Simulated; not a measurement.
# AlLiH (doublet): correlated methods under varied settings at scale of all distances = 1.996, part 2 of 2

Gaussian basis; the settings change from run to run.

### 7 BCCD on UHF/def2-SVPD

in.yaml reads:

```yaml
crystal:
  periodic: [false, false, false]
  atoms:
    - {symbol: Al, position_ang: [0.000000, -0.166019, 0.970848]}
    - {symbol: Li, position_ang: [0.000000, 0.354106, -4.266237]}
    - {symbol: H, position_ang: [0.000000, 2.005675, 3.390056]}
basis:
  gaussian: {orbitals: def2-SVPD}
magnetization: {spin_polarized: true, initial_magnetization: 1}
correlation: {method: bccd, electrons: outside_noble_gas}
scf: {lower_state_search: off}
output: {forces: true}
```

Started as:

```console
> dft run in.yaml --threads 1 --pin off --events-out ev --progress --plain --max-ram 2393MiB
```

Standard output (excerpt; [...] marks lines left out):

```text
Functional definition: HF
  name "HF"
  cite "Fock, Z. Phys. 61, 126 (1930) doi:10.1007/BF01340294"
  parent pbe
[...]
458 factors; integrals over basis functions are off by at most 4.8e-4 eV
[...]
mean field -6795.25234717 eV, -249.7209177709 hartree, gradient 8.5e-6 eV, S^2 1.610838; 0 other end points of the search recorded, 0 dependent functions left out
6 core orbitals not correlated: weight in the atoms' cores, before any rotation towards them, 1.000 or more for the frozen orbitals, at most 0.000 for the correlated occupied ones
reference -6795.25234717 eV, -249.7209177709 hartree; 3, 2 occupied and 35, 36 virtual orbitals, 458 factors
second order -0.95193880 eV of doubles, -0.00000000 eV of singles
cycle   1  -1.25389425 eV  change   -3.0e-1 eV  update   7.1e-2
[...]
cycle   6  -1.66857362 eV  change    1.8e-8 eV  update   5.6e-8
[...]
Total energy: -6796.92092079 eV, -249.7822367204 hartree
Atom 0 at     0.000000    -0.166019     0.970848 Å, force    -0.000000     0.758965     0.805478 eV/Å
Atom 1 at     0.000000     0.354106    -4.266237 Å, force    -0.000000    -0.004447     0.031965 eV/Å
Atom 2 at     0.000000     2.005675     3.390056 Å, force     0.000000    -0.754518    -0.837443 eV/Å
Dipole moment:     0.000000    -0.523215    -0.760450 e Å
Checks for a lower state left out: starts, cluster_reference, orbital_swaps, neighbouring_geometries, increment
```

Wall time 4.4 s (1 thread of Intel Xeon at 2.60GHz, shared host).

From the report: ⟨S²⟩ of the determinant 1.611 (pure doublet: 0.75); correlation -1.6686 eV; largest double amplitude 0.12. 

### 8 CCSDT on ROHF/6-31G*

in.yaml reads:

```yaml
crystal:
  periodic: [false, false, false]
  atoms:
    - {symbol: Al, position_ang: [0.000000, -0.166019, 0.970848]}
    - {symbol: Li, position_ang: [0.000000, 0.354106, -4.266237]}
    - {symbol: H, position_ang: [0.000000, 2.005675, 3.390056]}
basis:
  gaussian: {orbitals: "6-31G*"}
magnetization: {spin_polarized: false, initial_magnetization: 1}
correlation: {method: ccsdt, electrons: outside_noble_gas}
output: {forces: true}
```

Same command.

Standard output (excerpt; [...] marks lines left out):

```text
Functional definition: HF
  name "HF"
  cite "Fock, Z. Phys. 61, 126 (1930) doi:10.1007/BF01340294"
  parent pbe
[...]
577 factors; integrals over basis functions are off by at most 2.4e-7 eV
[...]
mean field -6796.12911570 eV, -249.7531384202 hartree, gradient 1.1e-6 eV, S^2 0.750000; 1 other end points of the search recorded, 0 dependent functions left out
[...]
determinant -6796.12911570 eV, -249.7531384202 hartree, with singles and doubles -6798.64149274 eV, -249.8454665737 hartree
determinant -6794.18192556 eV, -249.6815805026 hartree, with singles and doubles -6796.72153665 eV, -249.7749094885 hartree
determinant -6795.39083443 eV, -249.7260070839 hartree, with singles and doubles -6798.64627346 eV, -249.8456422618 hartree
determinant -6795.39083443 eV, -249.7260070839 hartree, with singles and doubles -6798.63777341 eV, -249.8453298908 hartree
determinant -6796.12911570 eV, -249.7531384202 hartree, with singles and doubles -6798.63963998 eV, -249.8453984859 hartree
unrestricted determinant -6797.18496903 eV, -249.7919403143 hartree, S^2 1.6083
6 core orbitals not correlated: weight in the atoms' cores, before any rotation towards them, 1.000 or more for the frozen orbitals, at most 0.000 for the correlated occupied ones
reference -6796.12911570 eV, -249.7531384202 hartree; 3, 2 occupied and 27, 28 virtual orbitals, 577 factors
second order -1.44314665 eV of doubles, -0.00027090 eV of singles
cycle   1  -1.88981606 eV  change   -4.5e-1 eV  update   1.4e-1
[...]
cycle  36  -2.63939175 eV  change    2.9e-7 eV  update   5.8e-7
[...]
Total energy: -6798.76850745 eV, -249.8501342782 hartree
Atom 0 at     0.000000    -0.166019     0.970848 Å, force     0.000000     0.573324     0.612501 eV/Å
Atom 1 at     0.000000     0.354106    -4.266237 Å, force    -0.000000    -0.001596     0.027008 eV/Å
Atom 2 at     0.000000     2.005675     3.390056 Å, force     0.000000    -0.571728    -0.639508 eV/Å
Dipole moment:    -0.000000    -0.284717    -0.356173 e Å
```

Run time: 16 s. Hardware: 1 thread of Intel Xeon at 2.60GHz, shared host.

From the report: correlation -2.6394 eV; T1 0.092; largest double amplitude 0.23.

### 9 BCCD/cc-pVDZ

in.yaml: that of step 8 with these lines changed.

```diff
@@ -7,5 +7,7 @@
 basis:
-  gaussian: {orbitals: "6-31G*"}
+  gaussian: {orbitals: cc-pVDZ}
 magnetization: {spin_polarized: false, initial_magnetization: 1}
-correlation: {method: ccsdt, electrons: outside_noble_gas}
+hamiltonian: {xc: {name: B3LYP}}
+correlation: {method: bccd, electrons: outside_noble_gas}
+accuracy: high
 output: {forces: true}
```

The command is unchanged.

Standard output (excerpt; [...] marks lines left out):

```text
Functional definition: B3LYP
  name "B3LYP"
  cite "Stephens, Devlin, Chabalowski & Frisch, J. Phys. Chem. 98, 11623 (1994) doi:10.1021/j100096a001"
  cite "Becke, Phys. Rev. A 38, 3098 (1988) doi:10.1103/PhysRevA.38.3098"
  cite "Lee, Yang & Parr, Phys. Rev. B 37, 785 (1988) doi:10.1103/PhysRevB.37.785"
  cite "Vosko, Wilk & Nusair, Can. J. Phys. 58, 1200 (1980) doi:10.1139/p80-159"
[...]
695 factors; integrals over basis functions are off by at most 3.2e-9 eV
[...]
mean field -6813.66911516 eV, -250.3977215112 hartree, gradient 1.5e-8 eV, S^2 0.750000; 6 other end points of the search recorded, 0 dependent functions left out
[...]
unrestricted determinant -6797.69393778 eV, -249.8106445710 hartree, S^2 1.6115
6 core orbitals not correlated: weight in the atoms' cores, before any rotation towards them, 1.000 or more for the frozen orbitals, at most 0.000 for the correlated occupied ones
reference -6796.42523257 eV, -249.7640205144 hartree; 3, 2 occupied and 28, 29 virtual orbitals, 695 factors
second order -1.85250016 eV of doubles, -0.20312926 eV of singles
cycle   1  -2.31834484 eV  change   -2.8e-1 eV  update   1.4e-1
[...]
cycle  79  -2.79778207 eV  change   1.1e-10 eV  update  4.9e-10
[...]
Total energy: -6799.22301464 eV, -249.8668371092 hartree
Atom 0 at     0.000000    -0.166019     0.970848 Å, force    -0.000000     0.705817     0.764740 eV/Å
Atom 1 at     0.000000     0.354106    -4.266237 Å, force     0.000000    -0.001129     0.023065 eV/Å
Atom 2 at     0.000000     2.005675     3.390056 Å, force    -0.000000    -0.704688    -0.787805 eV/Å
Dipole moment:     0.000000    -0.409287    -0.548435 e Å
```

Wall time 18 s (1 thread of Intel Xeon at 2.60GHz, shared host).

From the report: correlation -2.7978 eV; largest double amplitude 0.14.

### 10 MRCISD+Q(relaxed)(1,6)/6-31G

in.yaml reads:

```yaml
crystal:
  periodic: [false, false, false]
  atoms:
    - {symbol: Al, position_ang: [0.000000, -0.166019, 0.970848]}
    - {symbol: Li, position_ang: [0.000000, 0.354106, -4.266237]}
    - {symbol: H, position_ang: [0.000000, 2.005675, 3.390056]}
basis:
  gaussian: {orbitals: 6-31G}
magnetization: {spin_polarized: false, initial_magnetization: 1}
correlation: {method: fic_mrcisd_q_relaxed, electrons: all, active_space: {window: {electrons: 1, orbitals: 6}}}
```

Launched as before.

Standard output (excerpt; [...] marks lines left out):

```text
Functional definition: HF
  name "HF"
  cite "Fock, Z. Phys. 61, 126 (1930) doi:10.1007/BF01340294"
  parent pbe
[...]
297 factors; integrals over basis functions are off by at most 2.1e-4 eV
[...]
mean field -6796.07467336 eV, -249.7511377010 hartree, gradient 2.1e-6 eV, S^2 0.750000; 0 other end points of the search recorded, 0 dependent functions left out
reference -6796.07467336 eV, -249.7511377010 hartree; 9, 8 occupied and 15, 16 virtual orbitals, 297 factors
state -6796.07467336 eV, -249.7511377010 hartree
contracted CI cycle   1: correlation 0.00000000 eV, 0.0000000000 hartree, residual 7.28e0 eV
contracted CI cycle   2: correlation -1.81558144 eV, -0.0667213874 hartree, residual 3.12e0 eV
contracted CI cycle   3: correlation -2.07928956 eV, -0.0764124820 hartree, residual 1.19e0 eV
contracted CI cycle   4: correlation -2.12968955 eV, -0.0782646473 hartree, residual 4.89e-1 eV
[...]
contracted CI cycle  14: correlation -2.06039096 eV, -0.0757179710 hartree, residual 1.32e-2 eV
contracted CI cycle  15: correlation -2.06039883 eV, -0.0757182604 hartree, residual 6.88e-3 eV
contracted CI cycle  16: correlation -2.06040058 eV, -0.0757183247 hartree, residual 3.29e-3 eV
contracted CI cycle  17: correlation -2.06040101 eV, -0.0757183405 hartree, residual 1.66e-3 eV
contracted CI cycle  18: correlation -2.06040112 eV, -0.0757183445 hartree, residual 7.48e-4 eV
contracted CI cycle  19: correlation -2.06040114 eV, -0.0757183455 hartree, residual 4.40e-4 eV
contracted CI cycle  20: correlation -2.06040115 eV, -0.0757183457 hartree, residual 2.01e-4 eV
state -6795.63711423 eV, -249.7350576998 hartree; corrected -6798.58232719 eV, -249.8432922797 hartree
state -6796.07467336 eV, -249.7511377010 hartree; corrected -6798.69839835 eV, -249.8475578162 hartree
WARN: 5 active orbitals are nearly empty or full. The corrections depend on them more than the energy does, and are more stable in an active space without them
Total energy: -6798.69839835 eV, -249.8475578162 hartree
```

It took 2.3 s on 1 thread of Intel Xeon at 2.60GHz, shared host.

From the report: 4 determinants; active occupations 1.00, 0.00, 0.00, 0.00, 0.00, 0.00. The report marks this result as in doubt.

### 11 The runs in one table

Where basis and cores are those of an earlier FCI/cc-pVDZ run (-6799.4315 eV), and the records show the same count of frozen orbitals and kind of state, the miss against it is given; a blank cell means that this couldn't be shown. † marks a result that the program doubts.

| level | correlated | functions | energy (eV) | from FCI (meV) | time |
| --- | --- | --- | --- | --- | --- |
| MRCISD+Q(1,5)/6-31G* † | outside noble gas | 36 | -6799.0776 |  | 0.94 s |
| CCSD(T) on UHF/pcseg-2 | outside noble gas | 63 | -6799.2537 |  | 1.3 s |
| CISDTQ/STO-3G (beside a point charge, relativity set) | outside noble gas | 15 | -6723.1998 |  | 0.21 s |
| BCCD(T) on ROHF/6-31G | all | 24 | -6798.4234 |  | 2.4 s |
| MP2 on UHF/def2-SVPD | outside noble gas | 44 | -6796.2043 |  | 2 s |
| BCCD on UHF/def2-SVPD | outside noble gas | 44 | -6796.9209 |  | 4.4 s |
| CCSDT on ROHF/6-31G* | outside noble gas | 36 | -6798.7685 |  | 16 s |
| BCCD/cc-pVDZ (on B3LYP orbitals) | outside noble gas | 37 | -6799.2230 | 208.5 | 18 s |
| MRCISD+Q(relaxed)(1,6)/6-31G † | all | 24 | -6798.6984 |  | 2.3 s |

### 12 Summary of results

What follows sums up all 2 parts.

| quantity | value |
| --- | --- |
| runs | 9 |
| quickest | CISDTQ/STO-3G (beside a point charge, relativity set), 0.21 s |
| slowest | BCCD/cc-pVDZ (on B3LYP orbitals), 18 s |

In words: Total energies in different bases, with other cores or another treatment of relativity can't be set against each other. BCCD/cc-pVDZ (on B3LYP orbitals) took 83 times as long as CISDTQ/STO-3G (beside a point charge, relativity set); the jobs differ in more than the method. Cores frozen from Kohn-Sham orbitals shift the total energy.
